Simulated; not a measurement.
Wurtzite AlN, relaxed (plane waves) with several semilocal functionals. Each gives its own volume and its own bulk modulus:

| level | V0 (Å³/atom) | bulk modulus B0 (GPa) | ln V0 | ln B0 |
|---|---|---|---|---|
| LDA | 10.211 | 210.2 | 2.3235 | 5.3481 |
| PBEsol-D3(BJ) | 10.280 | 206.9 | 2.3302 | 5.3322 |
| r²SCAN | 10.403 | 210.0 | 2.3421 | 5.3471 |
| PBE-D3(BJ) | 10.421 | 200.5 | 2.3438 | 5.3008 |
| rVV10 | 10.702 | 190.0 | 2.3704 | 5.2470 |
| RPBE | 10.842 | 185.3 | 2.3834 | 5.2220 |

Task: Fit a straight line to ln B0 against ln V0. What does it predict for PBE, whose volume is 10.645 Å³/atom?

Result: With x = ln V0 and y = ln B0: means 2.34890 and 5.29953; Σ(Δx Δy) = -0.005979, Σ(Δx²) = 0.002720, so the slope is -2.20. At x = 2.3651 the line gives y = 5.29953 + (-2.20) × (2.3651 − 2.34890) = 5.2639, or 193.2 GPa. The run with PBE gives 192.8 GPa, -0.2 % from the line. The rows used scatter about it by up to 3.3 %, while the largest value lies 13 % above the smallest. For comparison, PBE's own equation of state has B′ = 3.9, the slope −d ln B/d ln V at a fixed functional; the two needn't agree, since functionals also differ at one volume.

Measured: 208 GPa (measured, temperature not stated, not corrected to a static lattice, our sources range from 200 to 211; as tabulated in J. Phys. Chem. B 108, 11506, doi 10.1021/jp048396e, abstract (bulk AlN value …).

The program's density-functional and Hartree–Fock values are scalar-relativistic unless marked +SOC, with PAW data made under PBE.

The program is an electronic-structure code.
